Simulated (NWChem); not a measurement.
# SiS (SMILES [Si-]#[S+]): r2SCAN/def2-TZVP

Wanted: energy and one-electron properties of SiS. 

The calculation is run with NWChem 7.3.0.

3 further runs of the same task are left out: 3 set aside as unsound or not needed.

**Experimental background.**

NIST CCCBDB quotes, for the gas: dipole moment 1.73 D.

How close the calculation comes is told below.

### Step 1. Starting point

SiS: 2 atoms, total charge 0, spin state singlet. As SMILES, `[Si-]#[S+]`. The bond length is the measured one.

Bond lengths: Si1–S2 1.929 Å.

### Step 2. The charge distribution at r2SCAN/def2-TZVP

geom.nw reads:

```
start geom
title "silylene, thioxo-"
memory stack 880 mb heap 220 mb global 1100 mb
geometry units angstroms noautosym nocenter noautoz
  Si     0.000000     0.000000     0.000000
  S      0.000000     0.000000     1.929321
end
basis spherical bse
  * library def2-TZVP
end
dft
  xc r2scan
  grid lebedev 50 8
  convergence energy 1e-08
  maxiter 100
  mulliken
  noprint "final vectors analysis"
end
property
  dipole
  quadrupole
  mulliken
end
task dft property
```

The run is started by

```sh
$ nwchem geom.nw > geom.out
```

Standard output:

```text
Northwest Computational Chemistry Package (NWChem) 7.3.0
             --------------------------------------------------------

           Job information
           ---------------

    nwchem branch   = 7.3.0
    use scalapack   = T
    input           = geom.nw
    prefix          = geom.
    data base       = ./geom.db
    status          = startup
    nproc           =        1

           Memory information
           ------------------

    heap     =     28835836 doubles =      220.0 Mbytes
    stack    =    115343361 doubles =      880.0 Mbytes
    global   =    144179200 doubles =     1100.0 Mbytes (distinct from heap & stack)
    total    =    288358397 doubles =     2200.0 Mbytes
    verify   = yes
    hardfail = no

           Directory information
           ---------------------

  0 permanent = .
  0 scratch   = .

                                NWChem Input Module
                                -------------------

                                 silylene, thioxo-
                                 -----------------

 Scaling coordinates for geometry "geometry" by  1.889725989
 (inverse scale =  0.529177249)

                             Geometry "geometry" -> ""
                             -------------------------

 Output coordinates in angstroms (scale by  1.889725989 to convert to a.u.)

  No.       Tag          Charge          X              Y              Z
 ---- ---------------- ---------- -------------- -------------- --------------
    1 Si                  14.0000     0.00000000     0.00000000     0.00000000
    2 S                   16.0000     0.00000000     0.00000000     1.92932100

      Atomic Mass
      -----------

      Si                27.976930
      S                 31.972070

 Effective nuclear repulsion energy (a.u.)      61.4390781917

            Nuclear Dipole moment (a.u.)
            ----------------------------
        X                 Y               Z
 ---------------- ---------------- ----------------
     0.0000000000     0.0000000000    58.3342085442

            XYZ format geometry
            -------------------
     2
 geometry
 Si                    0.00000000     0.00000000     0.00000000
 S                     0.00000000     0.00000000     1.92932100

 ==============================================================================
                                internuclear distances
 ------------------------------------------------------------------------------
       center one      |      center two      | atomic units |  angstroms
 ------------------------------------------------------------------------------
    2 S                |   1 Si               |     3.64589  |     1.92932
 ------------------------------------------------------------------------------
                         number of included internuclear distances:          1
 ==============================================================================

 Summary of "ao basis" -> "" (spherical)
 ------------------------------------------------------------------------------
       Tag                 Description            Shells   Functions and Types
 ---------------- ------------------------------  ------  ---------------------
 *                         def2-TZVP                  on all atoms

                              NWChem Property Module
                              ----------------------

                                 silylene, thioxo-

  itol2e modified to match energy
  convergence criterion.

                                 NWChem DFT Module
                                 -----------------

                                 silylene, thioxo-

                      Basis "ao basis" -> "ao basis" (spherical)
                      -----
  [basis functions not shown]

 Summary of "ao basis" -> "ao basis" (spherical)
 ------------------------------------------------------------------------------
       Tag                 Description            Shells   Functions and Types
 ---------------- ------------------------------  ------  ---------------------
 Si                        def2-TZVP                13       37   5s5p2d1f
 S                         def2-TZVP                13       37   5s5p2d1f

 Summary of "ao basis" -> "ao basis" (spherical)
 ------------------------------------------------------------------------------
       Tag                 Description            Shells   Functions and Types
 ---------------- ------------------------------  ------  ---------------------
 Si                        def2-TZVP                13       37   5s5p2d1f
 S                         def2-TZVP                13       37   5s5p2d1f

  Caching 1-el integrals

            General Information
            -------------------
          SCF calculation type: DFT
          Wavefunction type:  closed shell.
          No. of atoms     :     2
          No. of electrons :    30
           Alpha electrons :    15
            Beta electrons :    15
          Charge           :     0
          Spin multiplicity:     1
          Use of symmetry is: off; symmetry adaption is: off
          Maximum number of iterations: 100
          AO basis - number of functions:    74
                     number of shells:    26
          Convergence on energy requested:  1.00D-08
          Convergence on density requested:  1.00D-05
          Convergence on gradient requested:  5.00D-04

              XC Information
              --------------
                      r^2SCAN Method XC Functional
               r^2SCAN metaGGA Exchange Functional  1.000
                     r^2SCAN Correlation Potential  1.000

             Grid Information
             ----------------
          Grid used for XC integration:  lebedev
          Radial quadrature: Mura-Knowles
          Angular quadrature: Lebedev.
          Tag              B.-S. Rad. Rad. Pts. Rad. Cut. Ang. Pts.
          ---              ---------- --------- --------- ---------
          Si                  1.10       50           8.0       194
          S                   1.00       50           9.0       194
          Grid pruning is: on
          Number of quadrature shells:   100
          Spatial weights used:  Erf1

          Convergence Information
          -----------------------
          Convergence aids based upon iterative change in
          total energy or number of iterations.
          Levelshifting, if invoked, occurs when the
          HOMO/LUMO gap drops below (HL_TOL):  1.00D-02
          DIIS, if invoked, will attempt to extrapolate
          using up to (NFOCK): 10 stored Fock matrices.

                    Damping( 0%)  Levelshifting(0.5)       DIIS
                  --------------- ------------------- ---------------
          dE  on:    start            ASAP                start
          dE off:    2 iters        100 iters           100 iters

      Screening Tolerance Information
      -------------------------------
          Density screening/tol_rho:  1.00D-11
          AO Gaussian exp screening on grid/accAOfunc:  18
          CD Gaussian exp screening on grid/accCDfunc:  20
          XC Gaussian exp screening on grid/accXCfunc:  20
          Schwarz screening/accCoul:  1.00D-09

      Superposition of Atomic Density Guess
      -------------------------------------

 Sum of atomic energies:        -686.31491183

      Non-variational initial energy
      ------------------------------

 Total energy =    -686.525725
 1-e energy   =   -1072.202803
 2-e energy   =     324.238000
 HOMO         =      -0.285169
 LUMO         =      -0.038270

   Time after variat. SCF:      0.3

     ---------------------------------------------
      Total Density - Mulliken Population Analysis
     ---------------------------------------------

    Atom       Charge   Shell Charges
 -----------   ------   -------------------------------------------------------
    1 Si  14    13.25   2.00  0.59  1.38  1.10  0.87  4.09  1.75  0.36  0.66  0.30  0.06  0.07  0.02
    2 S   16    16.75   2.01  0.49  1.48  1.11  0.77  4.19  1.68  0.95  2.60  1.42  0.01  0.03  0.00
   Time prior to 1st pass:      0.3

 Grid_pts file          = ./geom.gridpts.0
 Record size in doubles =  12289        No. of grid_pts per rec  =   3070
 Max. records in memory =      8        Max. recs in file   = *********

 Grid integrated density:      29.999992442880
 Requested integration accuracy:   0.10E-06

           Memory utilization after 1st SCF pass:
           Heap Space remaining (MW):        0.00                 112
          Stack Space remaining (MW):      115.34           115342868

   convergence    iter        energy       DeltaE   RMS-Dens  Diis-err    time
 ---------------- ----- ----------------- --------- --------- ---------  ------
 d= 0,ls=0.0,diis     1   -687.6009005203 -7.49D+02  2.01D-02  7.53D-01     0.8
 Grid integrated density:      29.999988524410
 Requested integration accuracy:   0.10E-06
 d= 0,ls=0.0,diis     2   -686.9788221579  6.22D-01  1.83D-02  3.40D+00     1.2
 Grid integrated density:      29.999993158877
 Requested integration accuracy:   0.10E-06
 d= 0,ls=0.0,diis     3   -687.6167229567 -6.38D-01  4.18D-03  2.12D-01     1.6
 Grid integrated density:      29.999991866295
 Requested integration accuracy:   0.10E-06
 d= 0,ls=0.0,diis     4   -687.6568345684 -4.01D-02  9.01D-04  1.99D-03     2.1
 Grid integrated density:      29.999990557979
 Requested integration accuracy:   0.10E-06
 d= 0,ls=0.0,diis     5   -687.6568316610  2.91D-06  2.67D-04  9.44D-04     2.6
 Grid integrated density:      29.999990524478
 Requested integration accuracy:   0.10E-06
  Resetting Diis
 d= 0,ls=0.0,diis     6   -687.6570096527 -1.78D-04  5.70D-05  4.07D-05     3.2
 Grid integrated density:      29.999990531390
 Requested integration accuracy:   0.10E-06
 d= 0,ls=0.0,diis     7   -687.6570161853 -6.53D-06  6.65D-05  3.99D-06     3.7
 Grid integrated density:      29.999990540848
 Requested integration accuracy:   0.10E-06
 d= 0,ls=0.0,diis     8   -687.6570101064  6.08D-06  5.14D-05  3.60D-05     4.2
 Grid integrated density:      29.999990531073
 Requested integration accuracy:   0.10E-06
 d= 0,ls=0.0,diis     9   -687.6570169117 -6.81D-06  3.69D-06  1.62D-07     4.6
 Grid integrated density:      29.999990532204
 Requested integration accuracy:   0.10E-06
 d= 0,ls=0.0,diis    10   -687.6570169370 -2.53D-08  2.58D-07  4.91D-10     5.0
 Grid integrated density:      29.999990532173
 Requested integration accuracy:   0.10E-06
 d= 0,ls=0.0,diis    11   -687.6570169370 -4.08D-11  8.44D-08  5.18D-11     5.5

         Total DFT energy =     -687.657016937047
      One electron energy =    -1073.690759960941
           Coulomb energy =      371.103948765079
    Exchange-Corr. energy =      -46.509283932908
 Nuclear repulsion energy =       61.439078191723

 Numeric. integr. density =       29.999990532173

     Total iterative time =      5.2s

     ---------------------------------------------
      Total Density - Mulliken Population Analysis
     ---------------------------------------------

    Atom       Charge   Shell Charges
 -----------   ------   -------------------------------------------------------
    1 Si  14    13.74   2.00  0.58  1.38  1.12  0.76  4.11  1.70  0.48  1.05  0.37  0.06  0.10  0.02
    2 S   16    16.26   2.01  0.48  1.48  1.10  0.78  4.19  1.67  0.92  2.36  1.22  0.02  0.04  0.00

     -------------------------------------------
      Total Density - Lowdin Population Analysis
     -------------------------------------------

    Atom       Charge   Shell Charges
 -----------   ------   -------------------------------------------------------
    1 Si  14    14.14   2.00  0.86  1.11  0.84  0.81  3.83  1.87  0.63  1.06  0.67  0.07  0.30  0.08
    2 S   16    15.86   1.99  0.84  1.13  0.82  0.72  3.91  1.88  1.05  2.03  1.40  0.01  0.08  0.01

 center of mass
 --------------
 x =   0.00000000 y =   0.00000000 z =   1.94442922

 moments of inertia (a.u.)
 ------------------
         198.333247367081           0.000000000000           0.000000000000
           0.000000000000         198.333247367081           0.000000000000
           0.000000000000           0.000000000000           0.000000000000

     Multipole analysis of the density
     ---------------------------------

     L   x y z        total         alpha         beta         nuclear
     -   - - -        -----         -----         ----         -------
     0   0 0 0     -0.000000    -15.000000    -15.000000     30.000000

     1   1 0 0      0.000000      0.000000      0.000000      0.000000
     1   0 1 0      0.000000      0.000000      0.000000      0.000000
     1   0 0 1     -0.614217    -29.474213    -29.474213     58.334209

     2   2 0 0    -18.741338     -9.370669     -9.370669      0.000000
     2   1 1 0      0.000000      0.000000      0.000000      0.000000
     2   1 0 1      0.000000      0.000000      0.000000      0.000000
     2   0 2 0    -18.741338     -9.370669     -9.370669      0.000000
     2   0 1 1      0.000000      0.000000      0.000000      0.000000
     2   0 0 2    -21.670055   -117.175024   -117.175024    212.679993

          -------------
          Dipole Moment
          -------------

 Center of charge (in au) is the expansion point
         X =       0.0000000 Y =       0.0000000 Z =       1.9444736

   Dipole moment        0.6142171610 A.U.
             DMX        0.0000000197 DMXEFC        0.0000000000
             DMY        0.0000000197 DMYEFC        0.0000000000
             DMZ       -0.6142171610 DMZEFC        0.0000000000
   -EFC- dipole         0.0000000000 A.U.
   Total dipole         0.6142171610 A.U.

   Dipole moment        1.5611961000 Debye(s)
             DMX        0.0000000501 DMXEFC        0.0000000000
             DMY        0.0000000501 DMYEFC        0.0000000000
             DMZ       -1.5611961000 DMZEFC        0.0000000000
   -EFC- dipole         0.0000000000 DEBYE(S)
   Total dipole         1.5611961000 DEBYE(S)

 1 a.u. = 2.541766 Debyes

          -----------------
          Quadrupole Moment
          -----------------

 Center of charge (in au) is the expansion point
         X =       0.0000000 Y =       0.0000000 Z =       1.9444736

 < R**2 > = 156.014736 a.u.  ( 1 a.u. = 0.280023 10**(-16) cm**2 )
 ( also called diamagnetic susceptibility )

   Second moments in atomic units

   Component  Electronic+nuclear     Point charges             Total
  --------------------------------------------------------------------------
      XX          -18.7413377143          0.0000000000        -18.7413377143
      YY          -18.7413377143          0.0000000000        -18.7413377143
      ZZ          -19.2813968654          0.0000000000        -19.2813968654
      XY            0.0000000002          0.0000000000          0.0000000002
      XZ           -0.0000000107          0.0000000000         -0.0000000107
      YZ           -0.0000000107          0.0000000000         -0.0000000107

   Second moments in buckingham(s)

   Component  Electronic+nuclear     Point charges             Total
  --------------------------------------------------------------------------
      XX          -25.2054312467          0.0000000000        -25.2054312467
      YY          -25.2054312467          0.0000000000        -25.2054312467
      ZZ          -25.9317627396          0.0000000000        -25.9317627396
      XY            0.0000000003          0.0000000000          0.0000000003
      XZ           -0.0000000144          0.0000000000         -0.0000000144
      YZ           -0.0000000144          0.0000000000         -0.0000000144

   Quadrupole moments in atomic units

   Component  Electronic+nuclear     Point charges             Total
  --------------------------------------------------------------------------
      XX            0.2700295755          0.0000000000          0.2700295755
      YY            0.2700295755          0.0000000000          0.2700295755
      ZZ           -0.5400591510          0.0000000000         -0.5400591510
      XY            0.0000000004          0.0000000000          0.0000000004
      XZ           -0.0000000161          0.0000000000         -0.0000000161
      YZ           -0.0000000161          0.0000000000         -0.0000000161

   Quadrupole moments in buckingham(s)

   Component  Electronic+nuclear     Point charges             Total
  --------------------------------------------------------------------------
      XX            0.3631657464          0.0000000000          0.3631657464
      YY            0.3631657464          0.0000000000          0.3631657464
      ZZ           -0.7263314929          0.0000000000         -0.7263314929
      XY            0.0000000005          0.0000000000          0.0000000005
      XZ           -0.0000000216          0.0000000000         -0.0000000216
      YZ           -0.0000000216          0.0000000000         -0.0000000216

 1 a.u. = 1.344911 Buckinghams = 1.344911 10**(-26) esu*cm**2

          ----------------------------
          Mulliken population analysis
          ----------------------------

 Total      S,P,D,... shell population
 --------------------------------
    Atom          S        P        D        F
 --------------------------------------------------------------------------------------
     1 Si     5.85077   7.71330   0.15890   0.01848
     2 S      5.84820  10.34985   0.05644   0.00406

          ----- Total      gross population on atoms ----

              1  Si  14.0    13.74145
              2  S   16.0    16.25855

          ----- Bond indices -----
  1- 1   0.00000  1- 2   2.43360
  2- 1   2.43360  2- 2   0.00000

 Large bond indices
 ------------------
  1   Si-  2   S    2.43360

                                                                Free electrons             Valency
                              Number of         Sum of          + Bond indices         - Bond indices
                Valency     Free electrons    Bond indices     =Mulliken charge     = Net spin population
     1  Si      2.43360       11.30785          2.43360          13.74145                -0.00000
     2  S       2.43360       13.82496          2.43360          16.25855                -0.00000

 Task  times  cpu:        5.5s     wall:        5.5s
 Total times  cpu:        5.5s     wall:        5.5s
```

It took 6.3 s on 1 thread of Intel Xeon 6975P-C (Granite Rapids), shared host; peak memory 0.1 GiB.

Atomic charges (e):

```
atom  Mulliken  Löwdin
 Si1    +0.259  -0.140
  S2    -0.259  +0.140
```

### Step 3. Summary of results

Level: r2SCAN/def2-TZVP.

| quantity | value |
| --- | --- |
| total energy | -687.65702 Eh |
| dipole moment | 1.56 D |

What this shows: Experiment gives 1.73 D for the dipole moment (NIST CCCBDB), so the computed value is 0.17 D (10 %) too low.
